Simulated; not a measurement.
**NH3 (singlet): correlated methods under varied settings at a displaced geometry (v2)**

What do other methods and options give for NH3 (singlet) at this geometry, and how long do they take?

Program: an electronic-structure code, Gaussian basis. Level of theory: the settings change from run to run. These are calculated values, not measurements.

14 further runs of the same task are left out: 4 that didn't finish, 10 set aside as unsound or not needed. Runs told in other sessions of the task aren't counted.

### Step 1. The geometry

The geometry is a PBE0/def2-TZVP stationary point (not a proven minimum) with its atoms shifted at random (size 0.100 Å).

4 atoms, charge 0, spin multiplicity 1.

Atoms are counted from 1 here; the program's logs count them from 0.

Bond lengths: N1–H2 0.867 Å, N1–H3 1.040 Å, N1–H4 1.088 Å. Angles: H2–N1–H3 107.9°, H2–N1–H4 103.8°, H3–N1–H4 104.9°.

### Step 2. BCCD on UHF/STO-3G

in.yaml reads:

```yaml
crystal:
  periodic: [false, false, false]
  atoms:
    - {symbol: N, position_ang: [0.015632, 0.005551, -0.068847]}
    - {symbol: H, position_ang: [0.788945, 0.026949, 0.323159]}
    - {symbol: H, position_ang: [-0.555568, 0.789782, 0.306751]}
    - {symbol: H, position_ang: [-0.450604, -0.893873, 0.326814]}
basis:
  gaussian: {orbitals: STO-3G}
magnetization: {spin_polarized: true, initial_magnetization: 0}
correlation: {method: bccd, electrons: outside_noble_gas}
```

Started as:

```
$ dft run in.yaml --threads 1 --pin off --events-out ev --progress --plain --max-ram 2393MiB
```

Log:

```text
Functional definition: HF
  name "HF"
  cite "Fock, Z. Phys. 61, 126 (1930) doi:10.1007/BF01340294"
  parent pbe
  exchange = exact_x
  correlation = 0
100 factors; integrals over basis functions are off by at most 1.6e-5 eV
mean field evaluation 1: about -1507.4406 eV, gradient 8.0e0 eV
mean field evaluation 2: about -1507.4707 eV, gradient 8.1e0 eV
mean field evaluation 4: about -1507.8785 eV, gradient 4.0e-1 eV
mean field evaluation 8: about -1507.8804 eV, gradient 1.5e-6 eV
mean field -1507.88038348 eV, -55.4135820149 hartree, gradient 7.6e-7 eV, S^2 0.000000; 0 other end points of the search recorded, 0 dependent functions left out
1 core orbitals not correlated: weight in the atoms' cores, before any rotation towards them, 1.000 or more for the frozen orbitals, at most 0.000 for the correlated occupied ones
reference -1507.88038348 eV, -55.4135820149 hartree; 4, 4 occupied and 3, 3 virtual orbitals, 100 factors
second order -1.26665939 eV of doubles, -0.00000000 eV of singles
cycle   1  -1.59157453 eV  change   -3.2e-1 eV  update   3.8e-2
cycle   2  -1.74247695 eV  change   -1.5e-1 eV  update   1.4e-2
cycle   3  -1.74791129 eV  change   -5.4e-3 eV  update   2.3e-3
cycle   4  -1.74821939 eV  change   -3.1e-4 eV  update   6.1e-4
cycle   5  -1.74807131 eV  change    1.5e-4 eV  update   9.8e-5
cycle   6  -1.74806645 eV  change    4.9e-6 eV  update   2.8e-5
cycle   7  -1.74807095 eV  change   -4.5e-6 eV  update   6.0e-6
Total energy: -1509.62845443 eV, -55.4778224375 hartree
```

It took 0.15 s on 1 thread of Arm Neoverse N1, shared host.

From the report: ⟨S²⟩ of the determinant 0.000 (pure singlet: 0.00); correlation -1.7481 eV; largest double amplitude 0.06.

### Step 3. CASSCF(4,4)/cc-pVDZ

in.yaml, as its differences from that of step 2:

```diff
@@ -8,4 +8,4 @@
 basis:
-  gaussian: {orbitals: STO-3G}
-magnetization: {spin_polarized: true, initial_magnetization: 0}
-correlation: {method: bccd, electrons: outside_noble_gas}
+  gaussian: {orbitals: cc-pVDZ, fitting: {mean_field: def2-universal-jkfit}}
+correlation: {active_space: {window: {electrons: 4, orbitals: 4}}}
+scf: {lower_state_search: light}
```

Same command.

Log:

```text
Functional definition: HF
  name "HF"
  cite "Fock, Z. Phys. 61, 126 (1930) doi:10.1007/BF01340294"
  parent pbe
  exchange = exact_x
  correlation = 0
131 factors; integrals over basis functions are off by at most 2.3e-1 eV
mean field evaluation 1: about -1526.6934 eV, gradient 2.8e1 eV
mean field evaluation 2: about -1527.9811 eV, gradient 1.4e1 eV
mean field evaluation 4: about -1528.3430 eV, gradient 2.6e-1 eV
mean field evaluation 8: about -1528.3433 eV, gradient 2.2e-6 eV
mean field -1528.34331790 eV, -56.1655809847 hartree, gradient 2.2e-6 eV, S^2 0.000000; 0 other end points of the search recorded, 0 dependent functions left out
reference -1528.34331790 eV, -56.1655809847 hartree; 5, 5 occupied and 24, 24 virtual orbitals, 131 factors
state -1529.57783413 eV, -56.2109486193 hartree
Total energy: -1529.57783413 eV, -56.2109486193 hartree
```

Wall time 0.24 s (1 thread of Arm Neoverse N1, shared host).

From the report: 36 determinants; active occupations 1.98, 1.97, 0.03, 0.02.

### Step 4. NEVPT2(4,5)/6-31G*

in.yaml, as its differences from that of step 3:

```diff
@@ -8,4 +8,3 @@
 basis:
-  gaussian: {orbitals: cc-pVDZ, fitting: {mean_field: def2-universal-jkfit}}
-correlation: {active_space: {window: {electrons: 4, orbitals: 4}}}
-scf: {lower_state_search: light}
+  gaussian: {orbitals: "6-31G*"}
+correlation: {method: sc_nevpt2, electrons: outside_noble_gas, active_space: {window: {electrons: 4, orbitals: 5}}}
```

The command is unchanged.

Log:

```text
Functional definition: HF
  name "HF"
  cite "Fock, Z. Phys. 61, 126 (1930) doi:10.1007/BF01340294"
  parent pbe
  exchange = exact_x
  correlation = 0
232 factors; integrals over basis functions are off by at most 5.9e-4 eV
mean field evaluation 1: about -1526.5021 eV, gradient 2.7e1 eV
mean field evaluation 2: about -1526.5012 eV, gradient 2.7e1 eV
mean field evaluation 4: about -1528.0375 eV, gradient 1.5e0 eV
mean field evaluation 8: about -1528.0458 eV, gradient 6.7e-3 eV
mean field -1528.04576736 eV, -56.1546462039 hartree, gradient 1.6e-6 eV, S^2 0.000000; 0 other end points of the search recorded, 0 dependent functions left out
reference -1528.04576736 eV, -56.1546462039 hartree; 5, 5 occupied and 16, 16 virtual orbitals, 232 factors
state -1529.45896103 eV, -56.2065801134 hartree
state -1529.45896103 eV, -56.2065801134 hartree; corrected -1532.71538520 eV, -56.3262514944 hartree
state -1529.45640119 eV, -56.2064860409 hartree
state -1529.45640119 eV, -56.2064860409 hartree; corrected -1532.71144779 eV, -56.3261067972 hartree
state -1529.45896103 eV, -56.2065801134 hartree; corrected -1532.71538520 eV, -56.3262514944 hartree
Total energy: -1532.71538520 eV, -56.3262514944 hartree
```

Run time: 0.63 s. Hardware: 1 thread of Arm Neoverse N1, shared host.

From the report: 100 determinants; active occupations 1.98, 1.97, 0.03, 0.02, 0.00.

### Step 5. CISDT/STO-3G

in.yaml, as its differences from that of step 4:

```diff
@@ -8,3 +8,5 @@
 basis:
-  gaussian: {orbitals: "6-31G*"}
-correlation: {method: sc_nevpt2, electrons: outside_noble_gas, active_space: {window: {electrons: 4, orbitals: 5}}}
+  gaussian: {orbitals: STO-3G}
+hamiltonian: {pseudopotentials: {relativity: scalar}}
+correlation: {active_space: {ras: {orbitals: [4, 0, 3], electrons: 8, max_holes: 3, max_particles: 3}, fixed_orbitals: true}}
+accuracy: high
```

Same command.

Log:

```text
Functional definition: HF
  name "HF"
  cite "Fock, Z. Phys. 61, 126 (1930) doi:10.1007/BF01340294"
  parent pbe
  exchange = exact_x
  correlation = 0
108 factors; integrals over basis functions are off by at most 2.5e-8 eV
mean field evaluation 1: about -1508.0317 eV, gradient 1.1e1 eV
mean field evaluation 2: about -1508.0617 eV, gradient 1.1e1 eV
mean field evaluation 4: about -1508.4698 eV, gradient 5.6e-1 eV
mean field evaluation 8: about -1508.4717 eV, gradient 1.4e-6 eV
mean field -1508.47168312 eV, -55.4353118757 hartree, gradient 8.4e-9 eV, S^2 0.000000; 0 other end points of the search recorded, 0 dependent functions left out
reference -1508.47168312 eV, -55.4353118757 hartree; 5, 5 occupied and 3, 3 virtual orbitals, 108 factors
state -1510.18783542 eV, -55.4983793096 hartree
Total energy: -1510.18783542 eV, -55.4983793096 hartree
Relativity: scalar
```

It took 0.09 s on 1 thread of Arm Neoverse N1, shared host.

From the report: 645 determinants.

### Step 6. CCSDT on RHF/def2-mTZVP

in.yaml reads:

```yaml
crystal:
  periodic: [false, false, false]
  atoms:
    - {symbol: N, position_ang: [0.015632, 0.005551, -0.068847]}
    - {symbol: H, position_ang: [0.788945, 0.026949, 0.323159]}
    - {symbol: H, position_ang: [-0.555568, 0.789782, 0.306751]}
    - {symbol: H, position_ang: [-0.450604, -0.893873, 0.326814]}
basis:
  gaussian: {orbitals: def2-mTZVP}
magnetization: {spin_polarized: false}
correlation: {method: ccsdt, electrons: valence, diis_vectors: 4}
scf: {lower_state_search: off}
output: {forces: true}
```

Launched as before.

Log:

```text
Functional definition: HF
  name "HF"
  cite "Fock, Z. Phys. 61, 126 (1930) doi:10.1007/BF01340294"
  parent pbe
  exchange = exact_x
  correlation = 0
these checks for a lower state are left out or cut short: starts, cluster_reference, orbital_swaps, neighbouring_geometries, increment
451 factors; integrals over basis functions are off by at most 1.9e-7 eV
mean field evaluation 1: about -1526.6847 eV, gradient 3.2e1 eV
mean field evaluation 2: about -1526.6843 eV, gradient 3.2e1 eV
mean field evaluation 4: about -1528.7004 eV, gradient 1.6e0 eV
mean field evaluation 8: about -1528.7120 eV, gradient 5.4e-4 eV
mean field -1528.71201126 eV, -56.1791302156 hartree, gradient 2.7e-6 eV, S^2 0.000000; 0 other end points of the search recorded, 0 dependent functions left out
1 core orbitals not correlated: weight in the atoms' cores, before any rotation towards them, 1.000 or more for the frozen orbitals, at most 0.000 for the correlated occupied ones
reference -1528.71201126 eV, -56.1791302156 hartree; 4, 4 occupied and 23, 23 virtual orbitals, 451 factors
second order -4.91050971 eV of doubles, -0.00000000 eV of singles
cycle   1  -5.14043742 eV  change   -2.3e-1 eV  update   4.8e-2
cycle   2  -5.35681942 eV  change   -2.2e-1 eV  update   1.8e-2
cycle   3  -5.41874514 eV  change   -6.2e-2 eV  update   6.9e-3
cycle   4  -5.41478520 eV  change    4.0e-3 eV  update   1.4e-3
cycle   5  -5.41516978 eV  change   -3.8e-4 eV  update   5.9e-4
cycle   6  -5.41545047 eV  change   -2.8e-4 eV  update   2.0e-4
cycle   7  -5.41556997 eV  change   -1.2e-4 eV  update   1.0e-4
cycle   8  -5.41561378 eV  change   -4.4e-5 eV  update   4.0e-5
cycle   9  -5.41562434 eV  change   -1.1e-5 eV  update   1.5e-5
cycle  10  -5.41562955 eV  change   -5.2e-6 eV  update   6.1e-6
cycle  11  -5.41563386 eV  change   -4.3e-6 eV  update   1.9e-6
cycle  12  -5.41563547 eV  change   -1.6e-6 eV  update   9.1e-7
cycle  13  -5.41563610 eV  change   -6.2e-7 eV  update   3.3e-7
the calculation of the forces begins
Total energy: -1534.12764736 eV, -56.3781511713 hartree
Atom 0 at     0.015632     0.005551    -0.068847 Å, force   -11.141886    -1.806536    -3.397424 eV/Å
Atom 1 at     0.788945     0.026949     0.323159 Å, force     9.901701     0.532791     4.766980 eV/Å
Atom 2 at    -0.555568     0.789782     0.306751 Å, force     0.467627    -0.624969    -0.361385 eV/Å
Atom 3 at    -0.450604    -0.893873     0.326814 Å, force     0.772557     1.898714    -1.008171 eV/Å
Dipole moment:    -0.025855    -0.005846     0.408919 e Å
Checks for a lower state left out: starts, cluster_reference, orbital_swaps, neighbouring_geometries, increment
```

It took 3.5 s on 1 thread of Arm Neoverse N1, shared host.

From the report: correlation -5.4156 eV; T1 0.007; largest double amplitude 0.05.

### Step 7. MP2 on UHF/cc-pVDZ

in.yaml reads:

```yaml
crystal:
  periodic: [false, false, false]
  atoms:
    - {symbol: N, position_ang: [0.015632, 0.005551, -0.068847]}
    - {symbol: H, position_ang: [0.788945, 0.026949, 0.323159]}
    - {symbol: H, position_ang: [-0.555568, 0.789782, 0.306751]}
    - {symbol: H, position_ang: [-0.450604, -0.893873, 0.326814]}
basis:
  gaussian: {orbitals: cc-pVDZ}
magnetization: {spin_polarized: true, initial_magnetization: 0}
correlation: {method: mp2, electrons: outside_noble_gas}
accuracy: high
scf: {lower_state_search: light}
```

The command is unchanged.

Log:

```text
Functional definition: HF
  name "HF"
  cite "Fock, Z. Phys. 61, 126 (1930) doi:10.1007/BF01340294"
  parent pbe
  exchange = exact_x
  correlation = 0
609 factors; integrals over basis functions are off by at most 3.4e-9 eV
mean field evaluation 1: about -1526.6936 eV, gradient 2.0e1 eV
mean field evaluation 2: about -1526.6935 eV, gradient 2.0e1 eV
mean field evaluation 4: about -1528.3331 eV, gradient 1.1e0 eV
mean field evaluation 8: about -1528.3436 eV, gradient 4.2e-3 eV
mean field -1528.34359693 eV, -56.1655912385 hartree, gradient 6.7e-9 eV, S^2 0.000000; 0 other end points of the search recorded, 0 dependent functions left out
1 core orbitals not correlated: weight in the atoms' cores, before any rotation towards them, 1.000 or more for the frozen orbitals, at most 0.000 for the correlated occupied ones
reference -1528.34359693 eV, -56.1655912385 hartree; 4, 4 occupied and 24, 24 virtual orbitals, 609 factors
second order -5.04159007 eV of doubles, -0.00000000 eV of singles
Total energy: -1533.38518699 eV, -56.3508662562 hartree
```

Run time: 0.24 s. Hardware: 1 thread of Arm Neoverse N1, shared host.

From the report: ⟨S²⟩ of the determinant 0.000 (pure singlet: 0.00).

### Step 8. BCCD(T) on UHF/cc-pVDZ

in.yaml, as its differences from that of step 7:

```diff
@@ -10,4 +10,3 @@
 magnetization: {spin_polarized: true, initial_magnetization: 0}
-correlation: {method: mp2, electrons: outside_noble_gas}
-accuracy: high
-scf: {lower_state_search: light}
+correlation: {method: bccd_t, electrons: valence}
+output: {forces: true}
```

Same command.

Log:

```text
Functional definition: HF
  name "HF"
  cite "Fock, Z. Phys. 61, 126 (1930) doi:10.1007/BF01340294"
  parent pbe
  exchange = exact_x
  correlation = 0
264 factors; integrals over basis functions are off by at most 1.2e-3 eV
mean field evaluation 1: about -1526.6936 eV, gradient 2.0e1 eV
mean field evaluation 2: about -1526.6935 eV, gradient 2.0e1 eV
mean field evaluation 4: about -1528.3330 eV, gradient 1.1e0 eV
mean field evaluation 8: about -1528.3436 eV, gradient 4.3e-3 eV
mean field -1528.34358329 eV, -56.1655907372 hartree, gradient 3.8e-6 eV, S^2 0.000000; 0 other end points of the search recorded, 0 dependent functions left out
1 core orbitals not correlated: weight in the atoms' cores, before any rotation towards them, 1.000 or more for the frozen orbitals, at most 0.000 for the correlated occupied ones
reference -1528.34358329 eV, -56.1655907372 hartree; 4, 4 occupied and 24, 24 virtual orbitals, 264 factors
second order -5.04157959 eV of doubles, -0.00000000 eV of singles
cycle   1  -5.35102635 eV  change   -3.1e-1 eV  update   3.6e-2
cycle   2  -5.46972580 eV  change   -1.2e-1 eV  update   1.2e-2
cycle   3  -5.48140379 eV  change   -1.2e-2 eV  update   3.1e-3
cycle   4  -5.48216800 eV  change   -7.6e-4 eV  update   9.1e-4
cycle   5  -5.48198865 eV  change    1.8e-4 eV  update   2.8e-4
cycle   6  -5.48199678 eV  change   -8.1e-6 eV  update   1.2e-4
cycle   7  -5.48199580 eV  change    9.8e-7 eV  update   4.1e-5
cycle   8  -5.48198600 eV  change    9.8e-6 eV  update   1.1e-5
cycle   9  -5.48198506 eV  change    9.4e-7 eV  update   2.1e-6
perturbative correction -0.10582767 eV, -0.0038890951 hartree
the calculation of the forces begins
mean field evaluation 16: about -1528.3433 eV, gradient 1.6e-2 eV
Total energy: -1533.93139602 eV, -56.3709390675 hartree
Atom 0 at     0.015632     0.005551    -0.068847 Å, force   -11.655597    -1.860394    -4.325275 eV/Å
Atom 1 at     0.788945     0.026949     0.323159 Å, force    10.438514     0.524089     5.297501 eV/Å
Atom 2 at    -0.555568     0.789782     0.306751 Å, force     0.426207    -0.609961    -0.143373 eV/Å
Atom 3 at    -0.450604    -0.893873     0.326814 Å, force     0.790876     1.946267    -0.828853 eV/Å
Dipole moment:    -0.023627    -0.003640     0.346379 e Å
```

Run time: 1.5 s. Hardware: 1 thread of Arm Neoverse N1, shared host.

From the report: ⟨S²⟩ of the determinant 0.000 (pure singlet: 0.00); correlation -5.5878 eV; largest double amplitude 0.04.

### Step 9. CASSCF(2,2)/6-31G*

in.yaml, as its differences from that of step 8:

```diff
@@ -8,5 +8,4 @@
 basis:
-  gaussian: {orbitals: cc-pVDZ}
-magnetization: {spin_polarized: true, initial_magnetization: 0}
-correlation: {method: bccd_t, electrons: valence}
+  gaussian: {orbitals: "6-31G*", point_charges: [{charge: -1.00, position_ang: [5.146, 0.698, 0.003]}]}
+correlation: {active_space: {window: {electrons: 2, orbitals: 2}}}
 output: {forces: true}
```

Launched as before.

Log:

```text
Functional definition: HF
  name "HF"
  cite "Fock, Z. Phys. 61, 126 (1930) doi:10.1007/BF01340294"
  parent pbe
  exchange = exact_x
  correlation = 0
232 factors; integrals over basis functions are off by at most 5.9e-4 eV
mean field evaluation 1: about -1526.5374 eV, gradient 2.7e1 eV
mean field evaluation 2: about -1526.5365 eV, gradient 2.7e1 eV
mean field evaluation 4: about -1528.0626 eV, gradient 1.5e0 eV
mean field evaluation 8: about -1528.0712 eV, gradient 6.7e-3 eV
mean field -1528.07120328 eV, -56.1555809566 hartree, gradient 1.5e-6 eV, S^2 0.000000; 0 other end points of the search recorded, 0 dependent functions left out
reference -1528.07120328 eV, -56.1555809566 hartree; 5, 5 occupied and 16, 16 virtual orbitals, 232 factors
state -1528.64634988 eV, -56.1767172043 hartree
the calculation of the forces begins
Total energy: -1528.64634988 eV, -56.1767172043 hartree
Atom 0 at     0.015632     0.005551    -0.068847 Å, force   -11.384523    -1.084502    -3.196621 eV/Å
Atom 1 at     0.788945     0.026949     0.323159 Å, force     9.718541     0.544842     4.549412 eV/Å
Atom 2 at    -0.555568     0.789782     0.306751 Å, force     0.950950    -1.209690    -0.553903 eV/Å
Atom 3 at    -0.450604    -0.893873     0.326814 Å, force     0.737846     1.753354    -0.843597 eV/Å
Dipole moment:     0.019537     0.012619     0.405948 e Å
```

Run time: 0.21 s. Hardware: 1 thread of Arm Neoverse N1, shared host.

From the report: 4 determinants; active occupations 1.97, 0.03.

### Step 10. CASSCF(4,2)/cc-pVDZ

in.yaml, as its differences from that of step 9:

```diff
@@ -8,4 +8,4 @@
 basis:
-  gaussian: {orbitals: "6-31G*", point_charges: [{charge: -1.00, position_ang: [5.146, 0.698, 0.003]}]}
-correlation: {active_space: {window: {electrons: 2, orbitals: 2}}}
+  gaussian: {orbitals: cc-pVDZ}
+correlation: {active_space: {window: {electrons: 4, orbitals: 2}}}
 output: {forces: true}
```

Launched as before.

Log:

```text
Functional definition: HF
  name "HF"
  cite "Fock, Z. Phys. 61, 126 (1930) doi:10.1007/BF01340294"
  parent pbe
  exchange = exact_x
  correlation = 0
264 factors; integrals over basis functions are off by at most 1.2e-3 eV
mean field evaluation 1: about -1526.6936 eV, gradient 2.8e1 eV
mean field evaluation 2: about -1526.6935 eV, gradient 2.8e1 eV
mean field evaluation 4: about -1528.3330 eV, gradient 1.6e0 eV
mean field evaluation 8: about -1528.3436 eV, gradient 6.0e-3 eV
mean field -1528.34358329 eV, -56.1655907372 hartree, gradient 5.5e-6 eV, S^2 0.000000; 0 other end points of the search recorded, 0 dependent functions left out
reference -1528.34358329 eV, -56.1655907372 hartree; 5, 5 occupied and 24, 24 virtual orbitals, 264 factors
state -1528.34358329 eV, -56.1655907372 hartree
the calculation of the forces begins
Total energy: -1528.34358329 eV, -56.1655907372 hartree
Atom 0 at     0.015632     0.005551    -0.068847 Å, force   -11.735907    -1.938471    -3.173143 eV/Å
Atom 1 at     0.788945     0.026949     0.323159 Å, force     9.792981     0.537485     4.855373 eV/Å
Atom 2 at    -0.555568     0.789782     0.306751 Å, force     0.842774    -1.129164    -0.492540 eV/Å
Atom 3 at    -0.450604    -0.893873     0.326814 Å, force     1.100152     2.530149    -1.189691 eV/Å
Dipole moment:    -0.028668    -0.004773     0.362108 e Å
```

Run time: 0.33 s. Hardware: 1 thread of Arm Neoverse N1, shared host.

From the report: 1 determinant; active occupations 2.00, 2.00. With so small a space the active step adds no correlation: the energy is the mean field's.

### Step 11. The runs in one table


| level | correlated | functions | energy (eV) | from RCCSDTQ (meV) | time |
| --- | --- | --- | --- | --- | --- |
| BCCD on UHF/STO-3G | outside noble gas | 8 | -1509.6285 |  | 0.15 s |
| CASSCF(4,4)/cc-pVDZ |  | 29 | -1529.5778 | 4369.5 | 0.24 s |
| NEVPT2(4,5)/6-31G* | outside noble gas | 21 | -1532.7154 |  | 0.63 s |
| CISDT/STO-3G (relativity set) | outside noble gas | 8 | -1510.1878 |  | 0.09 s |
| CCSDT on RHF/def2-mTZVP | valence | 28 | -1534.1276 |  | 3.5 s |
| MP2 on UHF/cc-pVDZ | outside noble gas | 29 | -1533.3852 | 562.1 | 0.24 s |
| BCCD(T) on UHF/cc-pVDZ | valence | 29 | -1533.9314 | 15.9 | 1.5 s |
| CASSCF(2,2)/6-31G* (beside a point charge) |  | 21 | -1528.6463 |  | 0.21 s |
| CASSCF(4,2)/cc-pVDZ |  | 29 | -1528.3436 | 5603.7 | 0.33 s |

### Step 12. Summary of results

| quantity | value |
| --- | --- |
| runs | 9 |
| quickest | CISDT/STO-3G (relativity set), 0.09 s |
| slowest | CCSDT on RHF/def2-mTZVP, 3.5 s |

Total energies in different bases, with other cores or another treatment of relativity can't be set against each other. CCSDT on RHF/def2-mTZVP took 39 times as long as CISDT/STO-3G (relativity set); the jobs differ in more than the method. Among the correlated runs with a miss given, it spans +16 to +562 meV. Hartree-Fock, CASSCF and CASCI lack dynamic correlation by design.
